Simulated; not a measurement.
# AlBH2 (singlet): PBE, revPBE over a scan of the distance B1–H3, cc-pVDZ

Aim: run AlBH2 (singlet) with these functionals over a scan of the distance B1–H3, and hold them against the top wave-function level at the same points.

Method: cc-pVDZ, all electrons in the functionals; program: unnamed code, Gaussian basis.

The runs, in order: PBE, revPBE, at 0.987 Å; 1.107 Å; 1.206 Å; 1.350 Å; 1.463 Å; 1.700 Å; 1.926 Å; 2.230 Å; 2.688 Å; 3.255 Å; 4.124 Å.

12 further runs of the same task are left out: 7 that didn't finish, 5 set aside as unsound or not needed.

## (1) The geometry

The geometry derives from a PBE0/def2-TZVP stationary point (not a proven minimum). One bond is set to the value named and the two fragments are kept rigid.

4 atoms, charge 0, spin multiplicity 1.

Atoms are counted from 1 here; the program's logs count them from 0.

Bond lengths: B1–Al2 2.240 Å, B1–H3 1.206 Å, B1–H4 1.206 Å. Angles: Al2–B1–H3 123.6°, Al2–B1–H4 123.6°, H3–B1–H4 112.9°.

Coordinates:

```xyz
4
AlBH2
B     0.0000    0.0000    1.4848
Al    0.0000    0.0000   -0.7557
H     0.0000    1.0050    2.1514
H     0.0000   -1.0050    2.1514
```

No dispersion term is added.

The geometry shown and the zero of energy belong to the point 1.206 Å. The yardstick, RCCSDT(Q), and other wave-function levels (R restricted, U unrestricted, valence and pair active spaces) come from earlier runs.

## (2) PBE, 0.987 Å

Input file in.yaml:

```yaml
crystal:
  periodic: [false, false, false]
  atoms:
    - {symbol: B, position_ang: [0.000000, 0.004620, 1.487850]}
    - {symbol: Al, position_ang: [0.000000, 0.004620, -0.752601]}
    - {symbol: H, position_ang: [0.000000, 0.827118, 2.033439]}
    - {symbol: H, position_ang: [0.000000, -1.000360, 2.154486]}
basis:
  gaussian: {orbitals: cc-pVDZ}
magnetization: {spin_polarized: true, initial_magnetization: 0}
hamiltonian: {xc: {name: PBE}}
output: {orbitals: {seedname: orbitals}}
```

The run is started by

```bash
> dft run in.yaml --threads 1 --pin off --events-out ev --progress --plain --max-ram 2393MiB
```

The program printed:

```text
Functional definition: PBE
  name "PBE"
  cite "Perdew, Burke & Ernzerhof, Phys. Rev. Lett. 77, 3865 (1996) doi:10.1103/PhysRevLett.77.3865"
  parent pbe
  parameter kappa = 0.804
  parameter beta = 0.06672455060314922
  exchange = pbe_x(kappa = kappa, mu = beta*pi^2/3)
  correlation = pbe_c(beta = beta)
523 factors; their error is unknown
mean field evaluation 1: about -7272.1872 eV, gradient 4.6e1 eV
mean field evaluation 2: about -7110.2958 eV, gradient 7.7e1 eV
mean field evaluation 4: about -7295.7410 eV, gradient 9.3e0 eV
mean field evaluation 8: about -7296.8302 eV, gradient 1.3e-1 eV
mean field evaluation 16: about -7296.7973 eV, gradient 5.4e-5 eV
mean field evaluation 32: about -7288.0425 eV, gradient 2.0e1 eV
mean field evaluation 64: about -7296.4997 eV, gradient 4.6e0 eV
mean field evaluation 96: about -7293.1836 eV, gradient 9.6e0 eV
mean field evaluation 128: about -7294.5793 eV, gradient 7.2e0 eV
mean field -7296.89030459 eV, -268.1557726840 hartree, gradient 2.5e-5 eV, S^2 0.549978; 14 other end points of the search recorded, 0 dependent functions left out
reference -7296.89033703 eV, -268.1557738760 hartree; 10, 10 occupied and 32, 32 virtual orbitals, 523 factors
Total energy: -7296.89033703 eV, -268.1557738760 hartree
```

It took 7.5 s on 1 thread of Arm Neoverse V1, shared host.

From the report: ⟨S²⟩ of the determinant 0.550 (pure singlet: 0.00). The determinant is far from a pure spin state, so its energy mixes those of several spin states (harmless only where they are near-degenerate, as at dissociation).

## (3) PBE, 1.107 Å

Input file in.yaml:

```yaml
crystal:
  periodic: [false, false, false]
  atoms:
    - {symbol: B, position_ang: [0.000000, 0.002088, 1.486171]}
    - {symbol: Al, position_ang: [0.000000, 0.002088, -0.754280]}
    - {symbol: H, position_ang: [0.000000, 0.924585, 2.098093]}
    - {symbol: H, position_ang: [0.000000, -1.002892, 2.152807]}
basis:
  gaussian: {orbitals: cc-pVDZ}
magnetization: {spin_polarized: true, initial_magnetization: 0}
hamiltonian: {xc: {name: PBE}}
output: {orbitals: {seedname: orbitals}}
```

Launched as before.

The program printed (excerpt; [...] marks lines left out):

```text
Functional definition: PBE
  name "PBE"
  cite "Perdew, Burke & Ernzerhof, Phys. Rev. Lett. 77, 3865 (1996) doi:10.1103/PhysRevLett.77.3865"
  parent pbe
[...]
523 factors; their error is unknown
[...]
mean field -7297.63405266 eV, -268.1831049213 hartree, gradient 1.8e-5 eV, S^2 0.537551; 16 other end points of the search recorded, 0 dependent functions left out
reference -7297.63408491 eV, -268.1831061062 hartree; 10, 10 occupied and 32, 32 virtual orbitals, 523 factors
Total energy: -7297.63408491 eV, -268.1831061062 hartree
```

Wall time 7.5 s (1 thread of Arm Neoverse V1, shared host).

From the report: ⟨S²⟩ of the determinant 0.538 (pure singlet: 0.00). The determinant is far from a pure spin state, so its energy mixes those of several spin states (harmless only where they are near-degenerate, as at dissociation).

## (4) PBE, 1.206 Å

Input file in.yaml:

```yaml
crystal:
  periodic: [false, false, false]
  atoms:
    - {symbol: B, position_ang: [0.000000, 0.000000, 1.484785]}
    - {symbol: Al, position_ang: [0.000000, 0.000000, -0.755666]}
    - {symbol: H, position_ang: [0.000000, 1.004980, 2.151421]}
    - {symbol: H, position_ang: [0.000000, -1.004980, 2.151421]}
basis:
  gaussian: {orbitals: cc-pVDZ}
magnetization: {spin_polarized: true, initial_magnetization: 0}
hamiltonian: {xc: {name: PBE}}
output: {orbitals: {seedname: orbitals}}
```

Same command.

The program printed (excerpt; [...] marks lines left out):

```text
Functional definition: PBE
  name "PBE"
  cite "Perdew, Burke & Ernzerhof, Phys. Rev. Lett. 77, 3865 (1996) doi:10.1103/PhysRevLett.77.3865"
  parent pbe
[...]
523 factors; their error is unknown
[...]
mean field -7297.81161991 eV, -268.1896303973 hartree, gradient 1.7e-5 eV, S^2 0.525528; 15 other end points of the search recorded, 0 dependent functions left out
reference -7297.81165190 eV, -268.1896315730 hartree; 10, 10 occupied and 32, 32 virtual orbitals, 523 factors
Total energy: -7297.81165190 eV, -268.1896315730 hartree
```

Wall time 7 s (1 thread of Arm Neoverse V1, shared host).

From the report: ⟨S²⟩ of the determinant 0.526 (pure singlet: 0.00). The determinant is far from a pure spin state, so its energy mixes those of several spin states (harmless only where they are near-degenerate, as at dissociation).

## (5) PBE, 1.350 Å

Input file in.yaml:

```yaml
crystal:
  periodic: [false, false, false]
  atoms:
    - {symbol: B, position_ang: [0.000000, -0.003039, 1.482770]}
    - {symbol: Al, position_ang: [0.000000, -0.003039, -0.757681]}
    - {symbol: H, position_ang: [0.000000, 1.121957, 2.229016]}
    - {symbol: H, position_ang: [0.000000, -1.008019, 2.149406]}
basis:
  gaussian: {orbitals: cc-pVDZ}
magnetization: {spin_polarized: true, initial_magnetization: 0}
hamiltonian: {xc: {name: PBE}}
output: {orbitals: {seedname: orbitals}}
```

Launched as before.

The program printed (excerpt; [...] marks lines left out):

```text
Functional definition: PBE
  name "PBE"
  cite "Perdew, Burke & Ernzerhof, Phys. Rev. Lett. 77, 3865 (1996) doi:10.1103/PhysRevLett.77.3865"
  parent pbe
[...]
523 factors; their error is unknown
[...]
mean field -7297.67962479 eV, -268.1847796660 hartree, gradient 1.2e-5 eV, S^2 0.506172; 14 other end points of the search recorded, 0 dependent functions left out
reference -7297.67965656 eV, -268.1847808337 hartree; 10, 10 occupied and 32, 32 virtual orbitals, 523 factors
Total energy: -7297.67965656 eV, -268.1847808337 hartree
```

It took 7.5 s on 1 thread of Arm Neoverse V1, shared host.

From the report: ⟨S²⟩ of the determinant 0.506 (pure singlet: 0.00). The determinant is far from a pure spin state, so its energy mixes those of several spin states (harmless only where they are near-degenerate, as at dissociation).

From 1.206 Å: +12.7 kJ/mol.

## (6) PBE, 1.463 Å

Input file in.yaml:

```yaml
crystal:
  periodic: [false, false, false]
  atoms:
    - {symbol: B, position_ang: [0.000000, -0.005423, 1.481188]}
    - {symbol: Al, position_ang: [0.000000, -0.005423, -0.759263]}
    - {symbol: H, position_ang: [0.000000, 1.213739, 2.289898]}
    - {symbol: H, position_ang: [0.000000, -1.010403, 2.147824]}
basis:
  gaussian: {orbitals: cc-pVDZ}
magnetization: {spin_polarized: true, initial_magnetization: 0}
hamiltonian: {xc: {name: PBE}}
output: {orbitals: {seedname: orbitals}}
```

Same command.

The program printed:

```text
Functional definition: PBE
  name "PBE"
  cite "Perdew, Burke & Ernzerhof, Phys. Rev. Lett. 77, 3865 (1996) doi:10.1103/PhysRevLett.77.3865"
  parent pbe
  parameter kappa = 0.804
  parameter beta = 0.06672455060314922
  exchange = pbe_x(kappa = kappa, mu = beta*pi^2/3)
  correlation = pbe_c(beta = beta)
523 factors; their error is unknown
mean field evaluation 1: about -7278.3702 eV, gradient 4.0e1 eV
mean field evaluation 2: about -7132.1734 eV, gradient 7.7e1 eV
mean field evaluation 4: about -7296.7611 eV, gradient 7.4e0 eV
mean field evaluation 8: about -7297.3672 eV, gradient 1.0e-1 eV
mean field evaluation 16: about -7297.3317 eV, gradient 1.5e-5 eV
mean field evaluation 32: about -7291.4588 eV, gradient 1.6e1 eV
mean field evaluation 64: about -7296.9078 eV, gradient 6.3e-6 eV
mean field evaluation 96: about -7295.2055 eV, gradient 1.5e0 eV
mean field -7297.40205549 eV, -268.1745791825 hartree, gradient 1.0e-5 eV, S^2 0.490030; 12 other end points of the search recorded, 0 dependent functions left out
reference -7297.40208732 eV, -268.1745803524 hartree; 10, 10 occupied and 32, 32 virtual orbitals, 523 factors
Total energy: -7297.40208732 eV, -268.1745803524 hartree
```

It took 6.5 s on 1 thread of Arm Neoverse V1, shared host.

From the report: ⟨S²⟩ of the determinant 0.490 (pure singlet: 0.00).

From 1.206 Å: +39.5 kJ/mol.

## (7) PBE, 1.700 Å

Input file in.yaml:

```yaml
crystal:
  periodic: [false, false, false]
  atoms:
    - {symbol: B, position_ang: [0.000000, -0.010424, 1.477871]}
    - {symbol: Al, position_ang: [0.000000, -0.010424, -0.762580]}
    - {symbol: H, position_ang: [0.000000, 1.406238, 2.417589]}
    - {symbol: H, position_ang: [0.000000, -1.015404, 2.144507]}
basis:
  gaussian: {orbitals: cc-pVDZ}
magnetization: {spin_polarized: true, initial_magnetization: 0}
hamiltonian: {xc: {name: PBE}}
output: {orbitals: {seedname: orbitals}}
```

The command is unchanged.

The program printed:

```text
Functional definition: PBE
  name "PBE"
  cite "Perdew, Burke & Ernzerhof, Phys. Rev. Lett. 77, 3865 (1996) doi:10.1103/PhysRevLett.77.3865"
  parent pbe
  parameter kappa = 0.804
  parameter beta = 0.06672455060314922
  exchange = pbe_x(kappa = kappa, mu = beta*pi^2/3)
  correlation = pbe_c(beta = beta)
523 factors; their error is unknown
mean field evaluation 1: about -7295.2215 eV, gradient 1.2e1 eV
mean field evaluation 2: about -7294.1076 eV, gradient 1.6e1 eV
mean field evaluation 4: about -7296.6109 eV, gradient 7.0e-1 eV
mean field evaluation 8: about -7296.5795 eV, gradient 1.1e-1 eV
mean field evaluation 16: about -7296.6115 eV, gradient 3.8e-1 eV
mean field evaluation 32: about -7296.5796 eV, gradient 9.8e-4 eV
mean field evaluation 64: about -7294.0823 eV, gradient 7.5e0 eV
mean field -7296.63867943 eV, -268.1465256295 hartree, gradient 3.9e-5 eV, S^2 0.455104; 14 other end points of the search recorded, 0 dependent functions left out
reference -7296.63871188 eV, -268.1465268224 hartree; 10, 10 occupied and 32, 32 virtual orbitals, 523 factors
Total energy: -7296.63871188 eV, -268.1465268224 hartree
```

Wall time 4.5 s (1 thread of Arm Neoverse V1, shared host).

From the report: ⟨S²⟩ of the determinant 0.455 (pure singlet: 0.00).

From 1.206 Å: +113.2 kJ/mol.

## (8) PBE, 1.926 Å

Input file in.yaml:

```yaml
crystal:
  periodic: [false, false, false]
  atoms:
    - {symbol: B, position_ang: [0.000000, -0.015192, 1.474708]}
    - {symbol: Al, position_ang: [0.000000, -0.015192, -0.765743]}
    - {symbol: H, position_ang: [0.000000, 1.589802, 2.539353]}
    - {symbol: H, position_ang: [0.000000, -1.020172, 2.141344]}
basis:
  gaussian: {orbitals: cc-pVDZ}
magnetization: {spin_polarized: true, initial_magnetization: 0}
hamiltonian: {xc: {name: PBE}}
output: {orbitals: {seedname: orbitals}}
```

Launched as before.

The program printed:

```text
Functional definition: PBE
  name "PBE"
  cite "Perdew, Burke & Ernzerhof, Phys. Rev. Lett. 77, 3865 (1996) doi:10.1103/PhysRevLett.77.3865"
  parent pbe
  parameter kappa = 0.804
  parameter beta = 0.06672455060314922
  exchange = pbe_x(kappa = kappa, mu = beta*pi^2/3)
  correlation = pbe_c(beta = beta)
523 factors; their error is unknown
mean field evaluation 1: about -7294.6375 eV, gradient 1.1e1 eV
mean field evaluation 2: about -7293.4493 eV, gradient 1.5e1 eV
mean field evaluation 4: about -7295.8566 eV, gradient 1.3e0 eV
mean field evaluation 8: about -7295.8447 eV, gradient 1.7e-2 eV
mean field evaluation 16: about -7295.8728 eV, gradient 3.8e-1 eV
mean field evaluation 32: about -7295.8447 eV, gradient 1.1e-3 eV
mean field evaluation 64: about -7294.8042 eV, gradient 4.5e0 eV
mean field -7295.89408662 eV, -268.1191623486 hartree, gradient 3.0e-5 eV, S^2 0.422238; 14 other end points of the search recorded, 0 dependent functions left out
reference -7295.89411995 eV, -268.1191635735 hartree; 10, 10 occupied and 32, 32 virtual orbitals, 523 factors
Total energy: -7295.89411995 eV, -268.1191635735 hartree
```

It took 5.5 s on 1 thread of Arm Neoverse V1, shared host.

From the report: ⟨S²⟩ of the determinant 0.422 (pure singlet: 0.00).

From 1.206 Å: +185.0 kJ/mol.

## (9) PBE, 2.230 Å

Input file in.yaml:

```yaml
crystal:
  periodic: [false, false, false]
  atoms:
    - {symbol: B, position_ang: [0.000000, -0.021607, 1.470453]}
    - {symbol: Al, position_ang: [0.000000, -0.021607, -0.769998]}
    - {symbol: H, position_ang: [0.000000, 1.836720, 2.703142]}
    - {symbol: H, position_ang: [0.000000, -1.026587, 2.137089]}
basis:
  gaussian: {orbitals: cc-pVDZ}
magnetization: {spin_polarized: true, initial_magnetization: 0}
hamiltonian: {xc: {name: PBE}}
output: {orbitals: {seedname: orbitals}}
```

The command is unchanged.

The program printed (excerpt; [...] marks lines left out):

```text
Functional definition: PBE
  name "PBE"
  cite "Perdew, Burke & Ernzerhof, Phys. Rev. Lett. 77, 3865 (1996) doi:10.1103/PhysRevLett.77.3865"
  parent pbe
[...]
523 factors; their error is unknown
[...]
mean field -7295.02634300 eV, -268.0872733586 hartree, gradient 2.1e-5 eV, S^2 0.381903; 15 other end points of the search recorded, 0 dependent functions left out
reference -7295.02637756 eV, -268.0872746290 hartree; 10, 10 occupied and 32, 32 virtual orbitals, 523 factors
Total energy: -7295.02637756 eV, -268.0872746290 hartree
```

It took 7.5 s on 1 thread of Arm Neoverse V1, shared host.

From the report: ⟨S²⟩ of the determinant 0.382 (pure singlet: 0.00).

From 1.206 Å: +268.7 kJ/mol.

## (10) PBE, 2.688 Å

Input file in.yaml:

```yaml
crystal:
  periodic: [false, false, false]
  atoms:
    - {symbol: B, position_ang: [0.000000, -0.031270, 1.464043]}
    - {symbol: Al, position_ang: [0.000000, -0.031270, -0.776408]}
    - {symbol: H, position_ang: [0.000000, 2.208722, 2.949903]}
    - {symbol: H, position_ang: [0.000000, -1.036250, 2.130679]}
basis:
  gaussian: {orbitals: cc-pVDZ}
magnetization: {spin_polarized: true, initial_magnetization: 0}
hamiltonian: {xc: {name: PBE}}
output: {orbitals: {seedname: orbitals}}
```

Launched as before.

The program printed (excerpt; [...] marks lines left out):

```text
Functional definition: PBE
  name "PBE"
  cite "Perdew, Burke & Ernzerhof, Phys. Rev. Lett. 77, 3865 (1996) doi:10.1103/PhysRevLett.77.3865"
  parent pbe
[...]
523 factors; their error is unknown
[...]
mean field -7294.17252339 eV, -268.0558960667 hartree, gradient 9.4e-6 eV, S^2 0.768392; 22 other end points of the search recorded, 0 dependent functions left out
reference -7294.17256033 eV, -268.0558974245 hartree; 10, 10 occupied and 32, 32 virtual orbitals, 523 factors
Total energy: -7294.17256033 eV, -268.0558974245 hartree
```

Run time: 13 s. Hardware: 1 thread of Arm Neoverse V1, shared host.

From the report: ⟨S²⟩ of the determinant 0.768 (pure singlet: 0.00). The determinant is far from a pure spin state, so its energy mixes those of several spin states (harmless only where they are near-degenerate, as at dissociation).

From 1.206 Å: +351.1 kJ/mol.

## (11) PBE, 3.255 Å

Input file in.yaml:

```yaml
crystal:
  periodic: [false, false, false]
  atoms:
    - {symbol: B, position_ang: [0.000000, -0.043234, 1.456107]}
    - {symbol: Al, position_ang: [0.000000, -0.043234, -0.784344]}
    - {symbol: H, position_ang: [0.000000, 2.669257, 3.255390]}
    - {symbol: H, position_ang: [0.000000, -1.048214, 2.122743]}
basis:
  gaussian: {orbitals: cc-pVDZ}
magnetization: {spin_polarized: true, initial_magnetization: 0}
hamiltonian: {xc: {name: PBE}}
output: {orbitals: {seedname: orbitals}}
```

Launched as before.

The program printed (excerpt; [...] marks lines left out):

```text
Functional definition: PBE
  name "PBE"
  cite "Perdew, Burke & Ernzerhof, Phys. Rev. Lett. 77, 3865 (1996) doi:10.1103/PhysRevLett.77.3865"
  parent pbe
[...]
523 factors; their error is unknown
[...]
mean field -7293.86396521 eV, -268.0445567631 hartree, gradient 4.3e-6 eV, S^2 1.108371; 21 other end points of the search recorded, 0 dependent functions left out
reference -7293.86400529 eV, -268.0445582357 hartree; 10, 10 occupied and 32, 32 virtual orbitals, 523 factors
Total energy: -7293.86400529 eV, -268.0445582357 hartree
```

It took 16 s on 1 thread of Arm Neoverse V1, shared host.

From the report: ⟨S²⟩ of the determinant 1.108 (pure singlet: 0.00). The determinant is far from a pure spin state, so its energy mixes those of several spin states (harmless only where they are near-degenerate, as at dissociation).

From 1.206 Å: +380.9 kJ/mol.

## (12) PBE, 4.124 Å

Input file in.yaml:

```yaml
crystal:
  periodic: [false, false, false]
  atoms:
    - {symbol: B, position_ang: [0.000000, -0.061569, 1.443944]}
    - {symbol: Al, position_ang: [0.000000, -0.061569, -0.796507]}
    - {symbol: H, position_ang: [0.000000, 3.375085, 3.723589]}
    - {symbol: H, position_ang: [0.000000, -1.066549, 2.110580]}
basis:
  gaussian: {orbitals: cc-pVDZ}
magnetization: {spin_polarized: true, initial_magnetization: 0}
hamiltonian: {xc: {name: PBE}}
output: {orbitals: {seedname: orbitals}}
```

The command is unchanged.

The program printed (excerpt; [...] marks lines left out):

```text
Functional definition: PBE
  name "PBE"
  cite "Perdew, Burke & Ernzerhof, Phys. Rev. Lett. 77, 3865 (1996) doi:10.1103/PhysRevLett.77.3865"
  parent pbe
[...]
523 factors; their error is unknown
[...]
mean field -7293.80588849 eV, -268.0424224828 hartree, gradient 6.6e-6 eV, S^2 1.204639; 21 other end points of the search recorded, 0 dependent functions left out
reference -7293.80593155 eV, -268.0424240651 hartree; 10, 10 occupied and 32, 32 virtual orbitals, 523 factors
Total energy: -7293.80593155 eV, -268.0424240651 hartree
```

It took 20 s on 1 thread of Arm Neoverse V1, shared host.

From the report: ⟨S²⟩ of the determinant 1.205 (pure singlet: 0.00). The determinant is far from a pure spin state, so its energy mixes those of several spin states (harmless only where they are near-degenerate, as at dissociation).

From 1.206 Å: +386.5 kJ/mol.

## (13) revPBE, 0.987 Å

Input file in.yaml:

```yaml
crystal:
  periodic: [false, false, false]
  atoms:
    - {symbol: B, position_ang: [0.000000, 0.004620, 1.487850]}
    - {symbol: Al, position_ang: [0.000000, 0.004620, -0.752601]}
    - {symbol: H, position_ang: [0.000000, 0.827118, 2.033439]}
    - {symbol: H, position_ang: [0.000000, -1.000360, 2.154486]}
basis:
  gaussian: {orbitals: cc-pVDZ}
magnetization: {spin_polarized: true, initial_magnetization: 0}
hamiltonian: {xc: {name: revPBE}}
```

Launched as before.

The program printed (excerpt; [...] marks lines left out):

```text
Functional definition: revPBE
  name "revPBE"
  cite "Zhang & Yang, Phys. Rev. Lett. 80, 890 (1998) doi:10.1103/PhysRevLett.80.890"
  cite "Perdew, Burke & Ernzerhof, Phys. Rev. Lett. 77, 3865 (1996) doi:10.1103/PhysRevLett.77.3865"
[...]
523 factors; their error is unknown
[...]
mean field -7300.43965672 eV, -268.2862089688 hartree, gradient 2.3e-5 eV, S^2 0.557514; 14 other end points of the search recorded, 0 dependent functions left out
reference -7300.43969704 eV, -268.2862104503 hartree; 10, 10 occupied and 32, 32 virtual orbitals, 523 factors
Total energy: -7300.43969704 eV, -268.2862104503 hartree
```

Run time: 7.5 s. Hardware: 1 thread of Arm Neoverse V1, shared host.

From the report: ⟨S²⟩ of the determinant 0.558 (pure singlet: 0.00). The determinant is far from a pure spin state, so its energy mixes those of several spin states (harmless only where they are near-degenerate, as at dissociation).

## (14) revPBE, 1.107 Å

Input file in.yaml:

```yaml
crystal:
  periodic: [false, false, false]
  atoms:
    - {symbol: B, position_ang: [0.000000, 0.002088, 1.486171]}
    - {symbol: Al, position_ang: [0.000000, 0.002088, -0.754280]}
    - {symbol: H, position_ang: [0.000000, 0.924585, 2.098093]}
    - {symbol: H, position_ang: [0.000000, -1.002892, 2.152807]}
basis:
  gaussian: {orbitals: cc-pVDZ}
magnetization: {spin_polarized: true, initial_magnetization: 0}
hamiltonian: {xc: {name: revPBE}}
```

Launched as before.

The program printed (excerpt; [...] marks lines left out):

```text
Functional definition: revPBE
  name "revPBE"
  cite "Zhang & Yang, Phys. Rev. Lett. 80, 890 (1998) doi:10.1103/PhysRevLett.80.890"
  cite "Perdew, Burke & Ernzerhof, Phys. Rev. Lett. 77, 3865 (1996) doi:10.1103/PhysRevLett.77.3865"
[...]
523 factors; their error is unknown
[...]
mean field -7301.18784752 eV, -268.3137044734 hartree, gradient 2.2e-5 eV, S^2 0.544677; 14 other end points of the search recorded, 0 dependent functions left out
reference -7301.18788758 eV, -268.3137059458 hartree; 10, 10 occupied and 32, 32 virtual orbitals, 523 factors
Total energy: -7301.18788758 eV, -268.3137059458 hartree
```

It took 8 s on 1 thread of Arm Neoverse V1, shared host.

From the report: ⟨S²⟩ of the determinant 0.545 (pure singlet: 0.00). The determinant is far from a pure spin state, so its energy mixes those of several spin states (harmless only where they are near-degenerate, as at dissociation).

(Part 1 of 2 ends here.)
